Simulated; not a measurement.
**B2H2 (singlet): one geometry, many settings at scale of all distances = 0.880**

What do other methods and options give for B2H2 (singlet) at this geometry, and how long do they take?

Method: the settings change from run to run; program: unnamed code, Gaussian basis.

12 further runs of the same task are left out: 10 that didn't finish, 2 set aside as unsound or not needed.

### Step 1. The system

The geometry derives from a PBE0/def2-TZVP stationary point (not a proven minimum). All distances are scaled together.

4 atoms, charge 0, spin multiplicity 1.

Atoms are counted from 1 here; the program's logs count them from 0.

Bond lengths: B1–B2 1.342 Å, B1–H3 1.035 Å, B2–H4 1.035 Å. Angles: B2–B1–H3 180.0°, B1–B2–H4 180.0°.

### Step 2. MP2 on UHF/6-31G

in.yaml

```yaml
crystal:
  periodic: [false, false, false]
  atoms:
    - {symbol: B, position_ang: [0.000000, 0.000000, 0.671018]}
    - {symbol: B, position_ang: [0.000000, 0.000000, -0.671018]}
    - {symbol: H, position_ang: [0.000000, 0.000000, 1.705664]}
    - {symbol: H, position_ang: [0.000000, 0.000000, -1.705664]}
basis:
  gaussian: {orbitals: 6-31G, point_charges: [{charge: 1.00, position_ang: [4.842, 0.827, 0.162]}]}
magnetization: {spin_polarized: true, initial_magnetization: 0}
correlation: {method: mp2, electrons: valence}
accuracy: high
```

Command:

```bash
dft run in.yaml --threads 1 --pin off --events-out ev --progress --plain --max-ram 2393MiB
```

Log:

```text
Functional definition: HF
  name "HF"
  cite "Fock, Z. Phys. 61, 126 (1930) doi:10.1007/BF01340294"
  parent pbe
  exchange = exact_x
  correlation = 0
494 factors; integrals over basis functions are off by at most 3.4e-9 eV
mean field evaluation 1: about -1368.3026 eV, gradient 8.1e0 eV
mean field evaluation 2: about -1368.3083 eV, gradient 8.1e0 eV
mean field evaluation 4: about -1368.8608 eV, gradient 1.8e-1 eV
mean field evaluation 8: about -1368.8612 eV, gradient 7.7e-4 eV
mean field evaluation 16: about -1369.0096 eV, gradient 9.3e-1 eV
mean field evaluation 32: about -1368.8558 eV, gradient 9.8e-2 eV
mean field evaluation 64: about -1369.6850 eV, gradient 1.8e-2 eV
mean field evaluation 96: about -1368.8612 eV, gradient 4.8e-5 eV
mean field -1369.68834989 eV, -50.3351184502 hartree, gradient 2.9e-8 eV, S^2 0.996658; 10 other end points of the search recorded, 0 dependent functions left out
2 core orbitals not correlated: weight in the atoms' cores, before any rotation towards them, 1.000 or more for the frozen orbitals, at most 0.000 for the correlated occupied ones
reference -1369.68834989 eV, -50.3351184502 hartree; 4, 4 occupied and 16, 16 virtual orbitals, 494 factors
second order -1.99221635 eV of doubles, -0.00000000 eV of singles
Total energy: -1371.68056624 eV, -50.4083310509 hartree
```

Wall time 1.2 s (1 thread of Intel Xeon at 2.50GHz, shared host).

From the report: ⟨S²⟩ of the determinant 0.997 (pure singlet: 0.00). The determinant is far from a pure spin state, so its energy mixes those of several spin states (harmless only where they are near-degenerate, as at dissociation).

### Step 3. CASCI(6,5)/6-31G

in.yaml

```yaml
crystal:
  periodic: [false, false, false]
  atoms:
    - {symbol: B, position_ang: [0.000000, 0.000000, 0.671018]}
    - {symbol: B, position_ang: [0.000000, 0.000000, -0.671018]}
    - {symbol: H, position_ang: [0.000000, 0.000000, 1.705664]}
    - {symbol: H, position_ang: [0.000000, 0.000000, -1.705664]}
basis:
  gaussian: {orbitals: 6-31G}
correlation: {active_space: {window: {electrons: 6, orbitals: 5}, fixed_orbitals: true}}
output: {forces: true}
```

The command is unchanged.

Log, shortened:

```text
Functional definition: HF
  name "HF"
  cite "Fock, Z. Phys. 61, 126 (1930) doi:10.1007/BF01340294"
  parent pbe
[...]
316 factors; integrals over basis functions are off by at most 1.5e-4 eV
[...]
mean field -1368.73067303 eV, -50.2999244750 hartree, gradient 2.5e-6 eV, S^2 0.000000; 2 other end points of the search recorded, 0 dependent functions left out
reference -1368.73067303 eV, -50.2999244750 hartree; 6, 6 occupied and 16, 16 virtual orbitals, 316 factors
state -1369.23381733 eV, -50.3184146870 hartree
[...]
Total energy: -1369.23381733 eV, -50.3184146870 hartree
Atom 0 at     0.000000     0.000000     0.671018 Å, force    -0.000000    -0.000000     5.474001 eV/Å
Atom 1 at     0.000000     0.000000    -0.671018 Å, force     0.000000     0.000000    -5.474001 eV/Å
Atom 2 at     0.000000     0.000000     1.705664 Å, force    -0.000000    -0.000000     5.338905 eV/Å
Atom 3 at     0.000000     0.000000    -1.705664 Å, force     0.000000     0.000000    -5.338905 eV/Å
Dipole moment:     0.000000    -0.000000     0.000000 e Å
```

Wall time 0.6 s (1 thread of Intel Xeon at 2.50GHz, shared host).

From the report: 16 determinants; active occupations 2.00, 2.00, 1.63, 0.34, 0.03.

### Step 4. MP2 on RHF/STO-3G

Edit in.yaml of step 3 so:

```diff
@@ -8,4 +8,5 @@
 basis:
-  gaussian: {orbitals: 6-31G}
-correlation: {active_space: {window: {electrons: 6, orbitals: 5}, fixed_orbitals: true}}
+  gaussian: {orbitals: STO-3G}
+magnetization: {spin_polarized: false}
+correlation: {method: mp2, electrons: all}
 output: {forces: true}
```

The command is unchanged.

Log, shortened:

```text
Functional definition: HF
  name "HF"
  cite "Fock, Z. Phys. 61, 126 (1930) doi:10.1007/BF01340294"
  parent pbe
[...]
151 factors; integrals over basis functions are off by at most 1.2e-4 eV
[...]
a density is far from that of the atoms, so the factors are made again for it
157 factors; integrals over basis functions are off by at most 1.4e-5 eV
[...]
mean field -1351.37400637 eV, -49.6620787400 hartree, gradient 1.4e-6 eV, S^2 0.000000; 3 other end points of the search recorded, 0 dependent functions left out; unrestricted orbitals would lower it
unrestricted determinant -1352.41680893 eV, -49.7004010271 hartree, S^2 1.0000
reference -1351.37400637 eV, -49.6620787400 hartree; 6, 6 occupied and 6, 6 virtual orbitals, 157 factors
second order -1.76416066 eV of doubles, -0.00000000 eV of singles
[...]
Total energy: -1353.13816704 eV, -49.7269104486 hartree
Atom 0 at     0.000000     0.000000     0.671018 Å, force     0.000000     0.000000     2.411492 eV/Å
Atom 1 at     0.000000     0.000000    -0.671018 Å, force    -0.000000    -0.000000    -2.411492 eV/Å
Atom 2 at     0.000000     0.000000     1.705664 Å, force    -0.000000    -0.000000     5.789550 eV/Å
Atom 3 at     0.000000     0.000000    -1.705664 Å, force     0.000000    -0.000000    -5.789550 eV/Å
Dipole moment:    -0.000000     0.000000     0.000000 e Å
```

Run time: 0.46 s. Hardware: 1 thread of Intel Xeon at 2.50GHz, shared host.

### Step 5. CCSDT(Q) on RHF/STO-3G

Edit in.yaml of step 4 so:

```diff
@@ -10,3 +10,3 @@
 magnetization: {spin_polarized: false}
-correlation: {method: mp2, electrons: all}
-output: {forces: true}
+correlation: {method: ccsdt_q, electrons: outside_noble_gas, diis_vectors: 2}
+scf: {lower_state_search: light}
```

Same command.

Log, shortened:

```text
Functional definition: HF
  name "HF"
  cite "Fock, Z. Phys. 61, 126 (1930) doi:10.1007/BF01340294"
  parent pbe
[...]
186 factors; integrals over basis functions are off by at most 3.6e-8 eV
[...]
mean field -1351.37404239 eV, -49.6620800635 hartree, gradient 1.4e-6 eV, S^2 0.000000; 3 other end points of the search recorded, 0 dependent functions left out; unrestricted orbitals would lower it
unrestricted determinant -1352.41684494 eV, -49.7004023506 hartree, S^2 1.0000
2 core orbitals not correlated: weight in the atoms' cores, before any rotation towards them, 1.000 or more for the frozen orbitals, at most 0.000 for the correlated occupied ones
reference -1351.37404239 eV, -49.6620800635 hartree; 4, 4 occupied and 6, 6 virtual orbitals, 186 factors
second order -1.73303075 eV of doubles, -0.00000000 eV of singles
cycle   1  -2.19511457 eV  change   -4.6e-1 eV  update   6.0e-2
[...]
cycle   8  -2.61634731 eV  change    7.4e-7 eV  update   1.8e-7
perturbative correction -0.01776468 eV, -0.0006528400 hartree
WARN: these amplitudes may be one of several solutions (largest doubles amplitude 0.97, level shift 0.00 eV)
Total energy: -1354.00815438 eV, -49.7588818938 hartree
```

It took 1.4 s on 1 thread of Intel Xeon at 2.50GHz, shared host.

From the report: correlation -2.6341 eV; T1 0.003; largest double amplitude 0.97. The report flags that the cluster equations may have other roots.

### Step 6. CASCI(10,7)/STO-3G

in.yaml

```yaml
crystal:
  periodic: [false, false, false]
  atoms:
    - {symbol: B, position_ang: [0.000000, 0.000000, 0.671018]}
    - {symbol: B, position_ang: [0.000000, 0.000000, -0.671018]}
    - {symbol: H, position_ang: [0.000000, 0.000000, 1.705664]}
    - {symbol: H, position_ang: [0.000000, 0.000000, -1.705664]}
basis:
  gaussian: {orbitals: STO-3G, point_charges: [{charge: 0.50, position_ang: [3.955, 0.743, -0.059]}]}
correlation: {active_space: {window: {electrons: 10, orbitals: 7}, fixed_orbitals: true}}
output: {forces: true}
```

Same command.

Log, shortened:

```text
Functional definition: HF
  name "HF"
  cite "Fock, Z. Phys. 61, 126 (1930) doi:10.1007/BF01340294"
  parent pbe
[...]
151 factors; integrals over basis functions are off by at most 1.2e-4 eV
[...]
a density is far from that of the atoms, so the factors are made again for it
157 factors; integrals over basis functions are off by at most 1.4e-5 eV
[...]
mean field -1351.42184727 eV, -49.6638368605 hartree, gradient 1.5e-6 eV, S^2 0.000000; 6 other end points of the search recorded, 0 dependent functions left out
reference -1351.42184727 eV, -49.6638368605 hartree; 6, 6 occupied and 6, 6 virtual orbitals, 157 factors
state -1352.48877350 eV, -49.7030456762 hartree
[...]
Total energy: -1352.48877350 eV, -49.7030456762 hartree
Atom 0 at     0.000000     0.000000     0.671018 Å, force    -0.011716    -0.002201     2.446429 eV/Å
Atom 1 at     0.000000     0.000000    -0.671018 Å, force    -0.011113    -0.002088    -2.448124 eV/Å
Atom 2 at     0.000000     0.000000     1.705664 Å, force     0.025909     0.004868     5.346978 eV/Å
Atom 3 at     0.000000     0.000000    -1.705664 Å, force     0.025856     0.004857    -5.345635 eV/Å
Dipole moment:    -0.013185    -0.002477     0.000930 e Å
```

Run time: 0.58 s. Hardware: 1 thread of Intel Xeon at 2.50GHz, shared host.

From the report: 441 determinants; active occupations 2.00, 2.00, 2.00, 1.99, 1.80, 0.15, 0.07.

### Step 7. CISD/def2-SVP

in.yaml

```yaml
crystal:
  periodic: [false, false, false]
  atoms:
    - {symbol: B, position_ang: [0.000000, 0.000000, 0.671018]}
    - {symbol: B, position_ang: [0.000000, 0.000000, -0.671018]}
    - {symbol: H, position_ang: [0.000000, 0.000000, 1.705664]}
    - {symbol: H, position_ang: [0.000000, 0.000000, -1.705664]}
basis:
  gaussian: {orbitals: def2-SVP, fitting: {mean_field: def2-universal-jkfit}}
correlation: {active_space: {ras: {orbitals: [6, 0, 32], electrons: 12, max_holes: 2, max_particles: 2}, fixed_orbitals: true}}
```

Same command.

Log:

```text
Functional definition: HF
  name "HF"
  cite "Fock, Z. Phys. 61, 126 (1930) doi:10.1007/BF01340294"
  parent pbe
  exchange = exact_x
  correlation = 0
186 factors; integrals over basis functions are off by at most 1.5e-1 eV
mean field evaluation 1: about -1367.3435 eV, gradient 1.2e1 eV
mean field evaluation 2: about -1367.9296 eV, gradient 2.9e0 eV
mean field evaluation 4: about -1367.9703 eV, gradient 7.1e-2 eV
mean field evaluation 8: about -1367.9699 eV, gradient 2.7e-1 eV
mean field -1367.97035123 eV, -50.2719831642 hartree, gradient 8.0e-7 eV, S^2 0.000000; 2 other end points of the search recorded, 0 dependent functions left out
reference -1367.97035123 eV, -50.2719831642 hartree; 6, 6 occupied and 32, 32 virtual orbitals, 186 factors
state -1372.44314349 eV, -50.4363552479 hartree
Total energy: -1372.44314349 eV, -50.4363552479 hartree
```

Wall time 3 s (1 thread of Intel Xeon at 2.50GHz, shared host).

From the report: 7,927 determinants.

### Step 8. MRCISD+Q(6,4)/STO-3G

in.yaml

```yaml
crystal:
  periodic: [false, false, false]
  atoms:
    - {symbol: B, position_ang: [0.000000, 0.000000, 0.671018]}
    - {symbol: B, position_ang: [0.000000, 0.000000, -0.671018]}
    - {symbol: H, position_ang: [0.000000, 0.000000, 1.705664]}
    - {symbol: H, position_ang: [0.000000, 0.000000, -1.705664]}
basis:
  gaussian: {orbitals: STO-3G, point_charges: [{charge: -0.50, position_ang: [4.650, -0.817, 0.357]}]}
correlation: {method: fic_mrcisd_q, electrons: valence, active_space: {window: {electrons: 6, orbitals: 4}}}
accuracy: high
```

Launched as before.

Log, shortened:

```text
Functional definition: HF
  name "HF"
  cite "Fock, Z. Phys. 61, 126 (1930) doi:10.1007/BF01340294"
  parent pbe
[...]
186 factors; integrals over basis functions are off by at most 2.8e-8 eV
[...]
mean field -1351.42865840 eV, -49.6640871650 hartree, gradient 2.4e-8 eV, S^2 0.000000; 4 other end points of the search recorded, 0 dependent functions left out; unrestricted orbitals would lower it
reference -1351.42865840 eV, -49.6640871650 hartree; 6, 6 occupied and 6, 6 virtual orbitals, 186 factors
state -1352.19357643 eV, -49.6921973842 hartree
contracted CI cycle   1: correlation 0.00000000 eV, 0.0000000000 hartree, residual 9.03e0 eV
contracted CI cycle   2: correlation -1.56647033 eV, -0.0575667230 hartree, residual 1.89e0 eV
contracted CI cycle   3: correlation -1.64509944 eV, -0.0604562892 hartree, residual 4.02e-1 eV
contracted CI cycle   4: correlation -1.64996670 eV, -0.0606351579 hartree, residual 1.88e-1 eV
[...]
contracted CI cycle   9: correlation -2.03175398 eV, -0.0746655816 hartree, residual 5.59e-4 eV
contracted CI cycle  10: correlation -2.03175399 eV, -0.0746655818 hartree, residual 1.29e-4 eV
contracted CI cycle  11: correlation -2.03175399 eV, -0.0746655818 hartree, residual 3.23e-5 eV
contracted CI cycle  12: correlation -2.03175399 eV, -0.0746655818 hartree, residual 1.60e-5 eV
contracted CI cycle  13: correlation -2.03175399 eV, -0.0746655818 hartree, residual 6.21e-6 eV
state -1351.91269580 eV, -49.6818752115 hartree; corrected -1354.05808244 eV, -49.7607167162 hartree
state -1351.91269580 eV, -49.6818752115 hartree; corrected -1354.05808244 eV, -49.7607167162 hartree
the orbitals are reached from a further start. From the first start the search ends at -1352.19357488 eV, -49.6921973271 hartree
WARN: 1 active orbitals are nearly empty or full. The corrections depend on them more than the energy does, and are more stable in an active space without them
WARN: the results are in doubt because another end's mean lies 0.281 eV lower, and its corrected mean 0.126 eV higher
Total energy: -1354.05808244 eV, -49.7607167162 hartree
In doubt: another end's mean lies 0.281 eV lower, and its corrected mean 0.126 eV higher
```

Run time: 0.96 s. Hardware: 1 thread of Intel Xeon at 2.50GHz, shared host.

From the report: 16 determinants; active occupations 2.00, 2.00, 1.14, 0.86. The program marks this result as in doubt; its last lines say why.

### Step 9. CCSDT on RHF/cc-pVDZ

in.yaml

```yaml
crystal:
  periodic: [false, false, false]
  atoms:
    - {symbol: B, position_ang: [0.000000, 0.000000, 0.671018]}
    - {symbol: B, position_ang: [0.000000, 0.000000, -0.671018]}
    - {symbol: H, position_ang: [0.000000, 0.000000, 1.705664]}
    - {symbol: H, position_ang: [0.000000, 0.000000, -1.705664]}
basis:
  gaussian: {orbitals: cc-pVDZ, point_charges: [{charge: 0.50, position_ang: [3.842, 0.414, -0.169]}]}
magnetization: {spin_polarized: false}
correlation: {method: ccsdt, electrons: all}
scf: {omitted_lower_state_checks: [cluster_reference]}
```

The command is unchanged.

Log, shortened:

```text
Functional definition: HF
  name "HF"
  cite "Fock, Z. Phys. 61, 126 (1930) doi:10.1007/BF01340294"
  parent pbe
[...]
643 factors; integrals over basis functions are off by at most 2.2e-7 eV
[...]
mean field -1369.32359665 eV, -50.3217140160 hartree, gradient 4.8e-6 eV, S^2 0.000000; 5 other end points of the search recorded, 0 dependent functions left out; unrestricted orbitals would lower it
reference -1369.32359665 eV, -50.3217140160 hartree; 6, 6 occupied and 32, 32 virtual orbitals, 643 factors
second order -3.72293554 eV of doubles, -0.00000000 eV of singles
cycle   1  -4.35486270 eV  change   -6.3e-1 eV  update   6.5e-2
[...]
cycle  19  -4.85242452 eV  change   -1.2e-7 eV  update   8.2e-7
WARN: these amplitudes may be one of several solutions (largest doubles amplitude 0.55, level shift 0.00 eV)
Total energy: -1374.17602117 eV, -50.5000373279 hartree
Checks for a lower state left out: cluster_reference
```

Run time: 14 s. Hardware: 1 thread of Intel Xeon at 2.50GHz, shared host.

From the report: correlation -4.8524 eV; T1 0.008; largest double amplitude 0.55. The report flags that the cluster equations may have other roots.

### Step 10. MP2 on UHF/6-31G*

in.yaml

```yaml
crystal:
  periodic: [false, false, false]
  atoms:
    - {symbol: B, position_ang: [0.000000, 0.000000, 0.671018]}
    - {symbol: B, position_ang: [0.000000, 0.000000, -0.671018]}
    - {symbol: H, position_ang: [0.000000, 0.000000, 1.705664]}
    - {symbol: H, position_ang: [0.000000, 0.000000, -1.705664]}
basis:
  gaussian: {orbitals: "6-31G*"}
magnetization: {spin_polarized: true, initial_magnetization: 0}
correlation: {method: mp2, electrons: outside_noble_gas}
accuracy: high
output: {forces: true}
```

Same command.

Log, shortened:

```text
Functional definition: HF
  name "HF"
  cite "Fock, Z. Phys. 61, 126 (1930) doi:10.1007/BF01340294"
  parent pbe
[...]
643 factors; integrals over basis functions are off by at most 2.9e-9 eV
[...]
mean field -1370.22051014 eV, -50.3546749787 hartree, gradient 1.4e-8 eV, S^2 1.005354; 8 other end points of the search recorded, 0 dependent functions left out
2 core orbitals not correlated: weight in the atoms' cores, before any rotation towards them, 1.000 or more for the frozen orbitals, at most 0.000 for the correlated occupied ones
reference -1370.22051014 eV, -50.3546749787 hartree; 4, 4 occupied and 28, 28 virtual orbitals, 643 factors
second order -3.13129782 eV of doubles, -0.00000000 eV of singles
[...]
Total energy: -1373.35180796 eV, -50.4697480511 hartree
Atom 0 at     0.000000     0.000000     0.671018 Å, force     0.000000    -0.000000     3.864133 eV/Å
Atom 1 at     0.000000     0.000000    -0.671018 Å, force    -0.000000     0.000000    -3.864133 eV/Å
Atom 2 at     0.000000     0.000000     1.705664 Å, force    -0.000000     0.000000     5.672354 eV/Å
Atom 3 at     0.000000     0.000000    -1.705664 Å, force     0.000000    -0.000000    -5.672354 eV/Å
Dipole moment:    -0.000000     0.000000    -0.000000 e Å
```

Wall time 2.9 s (1 thread of Intel Xeon at 2.50GHz, shared host).

From the report: ⟨S²⟩ of the determinant 1.005 (pure singlet: 0.00). The determinant is far from a pure spin state, so its energy mixes those of several spin states (harmless only where they are near-degenerate, as at dissociation).

### Step 11. All runs side by side

Where basis and cores are those of an earlier FCI/6-31G run (-1371.8481 eV), and the state is the same kind, the miss against it is given. † marks a result that the program doubts.

```csv
level,correlated,functions,energy (eV),from FCI (meV),time
MP2 on UHF/6-31G (beside a point charge),valence,22,-1371.6806,,1.2 s
"CASCI(6,5)/6-31G",,22,-1369.2338,2614.3,0.6 s
MP2 on RHF/STO-3G,all,12,-1353.1382,,0.46 s
CCSDT(Q) on RHF/STO-3G †,outside noble gas,12,-1354.0082,,1.4 s
"CASCI(10,7)/STO-3G (beside a point charge)",,12,-1352.4888,,0.58 s
CISD/def2-SVP,all,38,-1372.4431,,3 s
"MRCISD+Q(6,4)/STO-3G (beside a point charge) †",valence,12,-1354.0581,,0.96 s
CCSDT on RHF/cc-pVDZ (beside a point charge) †,all,38,-1374.1760,,14 s
MP2 on UHF/6-31G*,outside noble gas,34,-1373.3518,,2.9 s
```

### Step 12. Results

| quantity | value |
| --- | --- |
| runs | 9 |
| quickest | MP2 on RHF/STO-3G, 0.46 s |
| slowest | CCSDT on RHF/cc-pVDZ (beside a point charge) †, 14 s |

**Reading.** Total energies in different bases, with other cores or another treatment of relativity can't be set against each other. CCSDT on RHF/cc-pVDZ (beside a point charge) † took 29 times as long as MP2 on RHF/STO-3G; the jobs differ in more than the method. Hartree-Fock, CASSCF and CASCI lack dynamic correlation by design.
